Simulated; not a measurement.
# BP (triplet): correlated methods under varied settings at distance B1–P2 = 3.290 Å

What do other methods and options give for BP (triplet) at this geometry, and how long do they take?

Program: an electronic-structure code, Gaussian basis. Level of theory: the settings change from run to run. These are calculated values, not measurements.

22 further runs of the same task are left out: 1 for a known fault of the program, 16 that didn't finish, 5 set aside as unsound or not needed. Runs told in other sessions of the task aren't counted.

## 1. The system

The geometry derives from a PBE0/def2-TZVP stationary point (not a proven minimum). One bond is set to the value named and the two fragments are kept rigid.

2 atoms, charge 0, spin multiplicity 3.

Atoms are counted from 1 here; the program's logs count them from 0.

No contacts short enough for the rule that draws bonds.

As a file:

```xyz
2

B     0.00000    0.00000    0.00000
P     0.00000    0.00000    3.29000
```

## 2. CCSD/cc-pVTZ-DK

in.yaml

```yaml
crystal:
  periodic: [false, false, false]
  atoms:
    - {symbol: B, position_ang: [0.000000, 0.000000, 0.000000]}
    - {symbol: P, position_ang: [0.000000, 0.000000, 3.290000]}
basis:
  gaussian: {orbitals: cc-pVTZ-DK}
magnetization: {spin_polarized: true, initial_magnetization: 2}
hamiltonian: {xc: {name: PBE0}, pseudopotentials: {relativity: none}}
correlation: {method: ccsd, electrons: valence}
```

Run with:

```bash
> dft run in.yaml --threads 1 --pin off --events-out ev --progress --plain --max-ram 2393MiB
```

Standard output:

```text
Functional definition: PBE0
  name "PBE0"
  cite "Adamo & Barone, J. Chem. Phys. 110, 6158 (1999) doi:10.1063/1.478522"
  cite "Perdew, Burke & Ernzerhof, Phys. Rev. Lett. 77, 3865 (1996) doi:10.1103/PhysRevLett.77.3865"
  parent pbe
  parameter a = 0.25
  parameter kappa = 0.804
  parameter beta = 0.06672455060314922
  exchange = (1 - a)*pbe_x(kappa = kappa, mu = beta*pi^2/3) + a*exact_x
  correlation = pbe_c(beta = beta)
367 factors; integrals over basis functions are off by at most 1.4e-3 eV
mean field evaluation 1: about -9945.1373 eV, gradient 1.2e1 eV
mean field evaluation 2: about -9945.1420 eV, gradient 1.2e1 eV
mean field evaluation 4: about -9946.7590 eV, gradient 9.0e0 eV
mean field evaluation 8: about -9947.8943 eV, gradient 1.0e0 eV
mean field evaluation 16: about -9947.9299 eV, gradient 2.5e-3 eV
mean field evaluation 32: about -9947.9297 eV, gradient 8.0e-2 eV
mean field evaluation 64: about -9947.9283 eV, gradient 8.0e-2 eV
mean field evaluation 96: about -9900.8590 eV, gradient 4.5e1 eV
mean field evaluation 128: about -9947.4906 eV, gradient 2.6e-1 eV
mean field -9947.92988907 eV, -365.5796804742 hartree, gradient 8.3e-6 eV, S^2 2.630424; 7 other end points of the search recorded, 0 dependent functions left out
6 core orbitals not correlated: weight in the atoms' cores, before any rotation towards them, 1.000 or more for the frozen orbitals, at most 0.000 for the correlated occupied ones
reference -9933.00785717 eV, -365.0313059163 hartree; 5, 3 occupied and 53, 55 virtual orbitals, 367 factors
second order -3.90043967 eV of doubles, -0.18093482 eV of singles
cycle   1  -4.68288038 eV  change   -6.0e-1 eV  update   7.8e-2
cycle   2  -4.95452366 eV  change   -2.7e-1 eV  update   3.6e-2
cycle   3  -5.03346523 eV  change   -7.9e-2 eV  update   1.6e-2
cycle   4  -5.04564526 eV  change   -1.2e-2 eV  update   6.9e-3
cycle   5  -5.04804055 eV  change   -2.4e-3 eV  update   4.4e-3
cycle   6  -5.04847750 eV  change   -4.4e-4 eV  update   3.6e-3
cycle   7  -5.04937693 eV  change   -9.0e-4 eV  update   2.5e-3
cycle   8  -5.04991420 eV  change   -5.4e-4 eV  update   1.3e-3
cycle   9  -5.04977047 eV  change    1.4e-4 eV  update   7.1e-4
cycle  10  -5.04968226 eV  change    8.8e-5 eV  update   3.2e-4
cycle  11  -5.04976040 eV  change   -7.8e-5 eV  update   1.6e-4
cycle  12  -5.04983583 eV  change   -7.5e-5 eV  update   1.0e-4
cycle  13  -5.04986179 eV  change   -2.6e-5 eV  update   6.4e-5
cycle  14  -5.04981234 eV  change    4.9e-5 eV  update   3.2e-5
cycle  15  -5.04978275 eV  change    3.0e-5 eV  update   1.7e-5
cycle  16  -5.04977455 eV  change    8.2e-6 eV  update   8.7e-6
WARN: the results are in doubt because the basis set is contracted for relativity, which is off
Total energy: -9938.05763172 eV, -365.2168817081 hartree
In doubt: the basis set is contracted for relativity, which is off
```

Wall time 6.5 s (1 thread of Intel Xeon at 2.80GHz, shared host).

From the report: ⟨S²⟩ of the determinant 2.630 (pure triplet: 2.00); correlation -5.0498 eV; T1 0.024; largest double amplitude 0.11. The determinant of CCSD (⟨S²⟩ 2.63) is far from a pure spin state, so its energy mixes those of several spin states; that is harmless only where they are near-degenerate. The orbitals are Kohn-Sham ones, so correlation energy and T1 don't compare with those on Hartree-Fock orbitals. The program marks this result as in doubt; its last lines say why.

## 3. CCSDT(Q)/B on ROHF/6-31G

in.yaml

```yaml
crystal:
  periodic: [false, false, false]
  atoms:
    - {symbol: B, position_ang: [0.000000, 0.000000, 0.000000]}
    - {symbol: P, position_ang: [0.000000, 0.000000, 3.290000]}
basis:
  gaussian: {orbitals: 6-31G}
magnetization: {spin_polarized: false, initial_magnetization: 2}
correlation: {method: ccsdt_q_b, electrons: outside_noble_gas}
```

The command is unchanged.

Standard output:

```text
Functional definition: HF
  name "HF"
  cite "Fock, Z. Phys. 61, 126 (1930) doi:10.1007/BF01340294"
  parent pbe
  exchange = exact_x
  correlation = 0
438 factors; integrals over basis functions are off by at most 7.9e-8 eV
mean field evaluation 1: about -9934.1594 eV, gradient 1.2e1 eV
mean field evaluation 2: about -9934.1688 eV, gradient 1.2e1 eV
mean field evaluation 4: about -9935.4200 eV, gradient 6.6e0 eV
mean field evaluation 8: about -9936.1302 eV, gradient 7.1e-1 eV
mean field evaluation 16: about -9936.1405 eV, gradient 1.8e-6 eV
mean field evaluation 32: about -9935.2483 eV, gradient 2.0e-1 eV
mean field evaluation 64: about -9935.6752 eV, gradient 4.2e-1 eV
mean field evaluation 96: about -9935.3284 eV, gradient 7.9e-4 eV
mean field evaluation 128: about -9931.6912 eV, gradient 2.9e0 eV
mean field evaluation 160: about -9935.4851 eV, gradient 2.2e0 eV
mean field evaluation 192: about -9934.3452 eV, gradient 5.7e0 eV
mean field evaluation 224: about -9934.8150 eV, gradient 3.2e-1 eV
mean field evaluation 256: about -9935.3139 eV, gradient 2.9e-6 eV
mean field evaluation 288: about -9935.2568 eV, gradient 9.2e-2 eV
mean field evaluation 320: about -9933.6421 eV, gradient 1.1e1 eV
mean field evaluation 352: about -9935.3139 eV, gradient 3.6e-3 eV
mean field evaluation 384: about -9934.8269 eV, gradient 2.9e-3 eV
mean field evaluation 416: about -9935.2241 eV, gradient 4.0e-4 eV
mean field evaluation 448: about -9934.3449 eV, gradient 5.7e0 eV
mean field evaluation 480: about -9935.1933 eV, gradient 1.8e0 eV
mean field evaluation 512: about -9935.3137 eV, gradient 5.0e-2 eV
mean field evaluation 544: about -9935.2574 eV, gradient 5.0e-4 eV
mean field evaluation 576: about -9935.3113 eV, gradient 1.1e0 eV
mean field evaluation 608: about -9934.9617 eV, gradient 1.6e-2 eV
mean field evaluation 640: about -9935.6775 eV, gradient 1.2e-1 eV
mean field evaluation 672: about -9934.6519 eV, gradient 3.2e0 eV
mean field evaluation 704: about -9934.7882 eV, gradient 4.0e-1 eV
mean field evaluation 736: about -9934.7714 eV, gradient 7.9e-1 eV
mean field evaluation 768: about -9934.7715 eV, gradient 7.8e-1 eV
mean field evaluation 800: about -9934.7942 eV, gradient 5.5e-1 eV
mean field evaluation 832: about -9934.7521 eV, gradient 5.6e-1 eV
mean field evaluation 864: about -9934.8925 eV, gradient 1.2e0 eV
mean field evaluation 896: about -9934.8165 eV, gradient 5.4e0 eV
mean field evaluation 928: about -9935.3121 eV, gradient 2.4e-1 eV
mean field evaluation 960: about -9932.2053 eV, gradient 4.5e0 eV
mean field evaluation 992: about -9935.6779 eV, gradient 5.4e-3 eV
mean field evaluation 1024: about -9935.2181 eV, gradient 8.5e-4 eV
mean field evaluation 1056: about -9935.2241 eV, gradient 4.4e-2 eV
mean field evaluation 1088: about -9934.8414 eV, gradient 3.1e0 eV
mean field evaluation 1120: about -9933.0628 eV, gradient 1.5e1 eV
mean field evaluation 1152: about -9933.4620 eV, gradient 1.1e1 eV
mean field -9936.14045260 eV, -365.1464266751 hartree, gradient 1.9e-6 eV, S^2 2.000000; 22 other end points of the search recorded, 0 dependent functions left out
mean field evaluation 1184: about -9934.0899 eV, gradient 9.7e0 eV
mean field evaluation 1216: about -9937.8677 eV, gradient 6.6e-7 eV
mean field evaluation 1248: about -9936.1035 eV, gradient 2.0e-3 eV
mean field evaluation 1280: about -9937.8628 eV, gradient 3.6e-1 eV
mean field evaluation 1312: about -9937.7826 eV, gradient 8.9e-5 eV
mean field evaluation 1344: about -9936.5616 eV, gradient 4.8e-3 eV
mean field evaluation 1376: about -9934.7968 eV, gradient 5.1e0 eV
mean field evaluation 1408: about -9935.2346 eV, gradient 4.7e-1 eV
mean field evaluation 1440: about -9936.7154 eV, gradient 5.5e-3 eV
mean field evaluation 1472: about -9937.8677 eV, gradient 5.8e-6 eV
determinant -9936.14045260 eV, -365.1464266751 hartree, with singles and doubles -9939.65257282 eV, -365.2754947128 hartree
determinant -9935.67786852 eV, -365.1294270239 hartree, with singles and doubles -9937.89807953 eV, -365.2110182736 hartree
determinant -9935.32840905 eV, -365.1165846253 hartree, with singles and doubles -9937.30469626 eV, -365.1892118406 hartree
determinant -9935.31389998 eV, -365.1160514264 hartree, with singles and doubles -9937.47547774 eV, -365.1954879442 hartree
determinant -9935.25742527 eV, -365.1139760193 hartree, with singles and doubles -9937.34891889 eV, -365.1908369921 hartree
determinant -9935.25609932 eV, -365.1139272914 hartree, with singles and doubles -9937.35696210 eV, -365.1911325747 hartree
determinant -9935.22407674 eV, -365.1127504835 hartree, with singles and doubles -9937.32506647 eV, -365.1899604317 hartree
determinant -9935.21807707 eV, -365.1125299998 hartree, with singles and doubles -9937.34115045 eV, -365.1905515073 hartree
determinant -9934.96174612 eV, -365.1031100111 hartree, with singles and doubles -9937.06595226 eV, -365.1804381603 hartree
determinant -9934.82688309 eV, -365.0981538859 hartree, with singles and doubles -9936.82813470 eV, -365.1716985263 hartree
determinant -9936.14045260 eV, -365.1464266751 hartree, with singles and doubles -9939.62978283 eV, -365.2746571959 hartree
determinant -9935.79601851 eV, -365.1337689558 hartree, with singles and doubles -9939.50485668 eV, -365.2700662446 hartree
determinant -9935.79601851 eV, -365.1337689558 hartree, with singles and doubles -9939.63040228 eV, -365.2746799602 hartree
unrestricted determinant -9937.86766687 eV, -365.2099006287 hartree, S^2 2.8853
6 core orbitals not correlated: weight in the atoms' cores, before any rotation towards them, 1.000 or more for the frozen orbitals, at most 0.000 for the correlated occupied ones
reference -9936.14045260 eV, -365.1464266751 hartree; 5, 3 occupied and 11, 13 virtual orbitals, 438 factors
second order -2.02958975 eV of doubles, -0.02993970 eV of singles
cycle   1  -2.54762468 eV  change   -6.6e-1 eV  update   1.4e-1
cycle   2  -3.19210843 eV  change   -6.4e-1 eV  update   8.9e-2
cycle   3  -3.46569794 eV  change   -2.7e-1 eV  update   5.8e-2
cycle   4  -3.49885908 eV  change   -3.3e-2 eV  update   3.6e-2
cycle   5  -3.56133569 eV  change   -6.2e-2 eV  update   2.6e-2
cycle   6  -3.58561984 eV  change   -2.4e-2 eV  update   1.5e-2
cycle   7  -3.56524454 eV  change    2.0e-2 eV  update   9.3e-3
cycle   8  -3.56976516 eV  change   -4.5e-3 eV  update   6.4e-3
cycle   9  -3.59470525 eV  change   -2.5e-2 eV  update   4.9e-3
cycle  10  -3.58149746 eV  change    1.3e-2 eV  update   4.6e-3
cycle  11  -3.58487161 eV  change   -3.4e-3 eV  update   4.3e-3
cycle  12  -3.59239941 eV  change   -7.5e-3 eV  update   3.5e-3
cycle  13  -3.59700870 eV  change   -4.6e-3 eV  update   2.5e-3
cycle  14  -3.59959107 eV  change   -2.6e-3 eV  update   1.3e-3
cycle  15  -3.59994957 eV  change   -3.6e-4 eV  update   9.0e-4
cycle  16  -3.60038750 eV  change   -4.4e-4 eV  update   5.1e-4
cycle  17  -3.60099734 eV  change   -6.1e-4 eV  update   3.2e-4
cycle  18  -3.60080149 eV  change    2.0e-4 eV  update   2.0e-4
cycle  19  -3.60078150 eV  change    2.0e-5 eV  update   1.4e-4
cycle  20  -3.60074774 eV  change    3.4e-5 eV  update   7.6e-5
cycle  21  -3.60072856 eV  change    1.9e-5 eV  update   4.3e-5
cycle  22  -3.60075817 eV  change   -3.0e-5 eV  update   3.9e-5
cycle  23  -3.60077412 eV  change   -1.6e-5 eV  update   2.4e-5
cycle  24  -3.60078995 eV  change   -1.6e-5 eV  update   1.8e-5
cycle  25  -3.60079751 eV  change   -7.6e-6 eV  update   5.3e-6
cycle  26  -3.60079806 eV  change   -5.4e-7 eV  update   3.4e-6
cycle  27  -3.60079891 eV  change   -8.5e-7 eV  update   2.7e-6
cycle  28  -3.60080031 eV  change   -1.4e-6 eV  update   2.6e-6
cycle  29  -3.60080311 eV  change   -2.8e-6 eV  update   1.7e-6
cycle  30  -3.60080552 eV  change   -2.4e-6 eV  update   1.4e-6
cycle  31  -3.60080743 eV  change   -1.9e-6 eV  update   1.3e-6
cycle  32  -3.60080637 eV  change    1.1e-6 eV  update   8.2e-7
cycle  33  -3.60080571 eV  change    6.7e-7 eV  update   6.9e-7
perturbative correction -0.00293839 eV, -0.0001079838 hartree
WARN: these amplitudes may be one of several solutions (largest doubles amplitude 0.39, level shift 1.26 eV)
Total energy: -9939.74419669 eV, -365.2788618279 hartree
```

Wall time 6 s (1 thread of Intel Xeon at 2.80GHz, shared host).

From the report: correlation -3.6037 eV; T1 0.092; largest double amplitude 0.39. The report flags that the cluster equations may have other roots.

## 4. NEVPT2(2,10)/6-31G

in.yaml, as its differences from that of step 3:

```diff
@@ -8,2 +8,2 @@
 magnetization: {spin_polarized: false, initial_magnetization: 2}
-correlation: {method: ccsdt_q_b, electrons: outside_noble_gas}
+correlation: {method: sc_nevpt2, electrons: outside_noble_gas, active_space: {window: {electrons: 2, orbitals: 10}}}
```

The command is unchanged.

Standard output:

```text
Functional definition: HF
  name "HF"
  cite "Fock, Z. Phys. 61, 126 (1930) doi:10.1007/BF01340294"
  parent pbe
  exchange = exact_x
  correlation = 0
266 factors; integrals over basis functions are off by at most 2.2e-4 eV
mean field evaluation 1: about -9934.1594 eV, gradient 1.2e1 eV
mean field evaluation 2: about -9934.1687 eV, gradient 1.2e1 eV
mean field evaluation 4: about -9935.4198 eV, gradient 6.6e0 eV
mean field evaluation 8: about -9936.1302 eV, gradient 7.1e-1 eV
mean field evaluation 16: about -9936.1404 eV, gradient 1.8e-6 eV
mean field evaluation 32: about -9930.2318 eV, gradient 2.4e1 eV
mean field evaluation 64: about -9935.3375 eV, gradient 2.9e-1 eV
mean field evaluation 96: about -9934.8334 eV, gradient 6.1e0 eV
mean field evaluation 128: about -9935.2222 eV, gradient 4.3e-1 eV
mean field evaluation 160: about -9935.2878 eV, gradient 2.7e-1 eV
mean field evaluation 192: about -9935.2498 eV, gradient 2.3e-1 eV
mean field evaluation 224: about -9935.6789 eV, gradient 2.6e-1 eV
mean field evaluation 256: about -9934.1594 eV, gradient 1.2e1 eV
mean field -9936.14043909 eV, -365.1464261787 hartree, gradient 1.8e-6 eV, S^2 2.000000; 16 other end points of the search recorded, 0 dependent functions left out
reference -9936.14043909 eV, -365.1464261787 hartree; 11, 9 occupied and 11, 13 virtual orbitals, 266 factors
state -9936.17654663 eV, -365.1477531062 hartree
state -9936.17654663 eV, -365.1477531062 hartree; corrected -9937.73942772 eV, -365.2051879269 hartree
state -9935.75388688 eV, -365.1322206471 hartree
state -9935.75388688 eV, -365.1322206471 hartree; corrected -9936.85775120 eV, -365.1727869125 hartree
state -9936.17654663 eV, -365.1477531062 hartree; corrected -9937.73942772 eV, -365.2051879269 hartree
WARN: 6 active orbitals are nearly empty or full. The corrections depend on them more than the energy does, and are more stable in an active space without them
Total energy: -9937.73942772 eV, -365.2051879269 hartree
```

It took 6.5 s on 1 thread of Intel Xeon at 2.80GHz, shared host.

From the report: 24 determinants; active occupations 1.00, 1.00, 0.00, 0.00, 0.00, 0.00, 0.00, 0.00, 0.00, 0.00. The report marks this result as in doubt.

## 5. All runs side by side

Where basis and cores are those of an earlier FCI/6-31G run (-9939.7455 eV), and the records show the same count of frozen orbitals and kind of state, the miss against it is given; a blank cell means that this couldn't be shown. † marks a result that the program doubts.

```tsv
level	correlated	functions	energy (eV)	from FCI (meV)	time
CCSD/cc-pVTZ-DK (on PBE0 orbitals) †	valence	64	-9938.0576		6.5 s
CCSDT(Q)/B on ROHF/6-31G †	outside noble gas	22	-9939.7442	1.3	6 s
NEVPT2(2,10)/6-31G †	outside noble gas	22	-9937.7394	2006.0	6.5 s
```

## 6. Results

| quantity | value |
| --- | --- |
| runs | 3 |
| quickest | CCSDT(Q)/B on ROHF/6-31G †, 6 s |
| slowest | NEVPT2(2,10)/6-31G †, 6.5 s |

What this shows: Total energies in different bases, with other cores or another treatment of relativity can't be set against each other. The times lie within a factor of two. Among the correlated runs with a miss given, it spans +1 to +2006 meV.
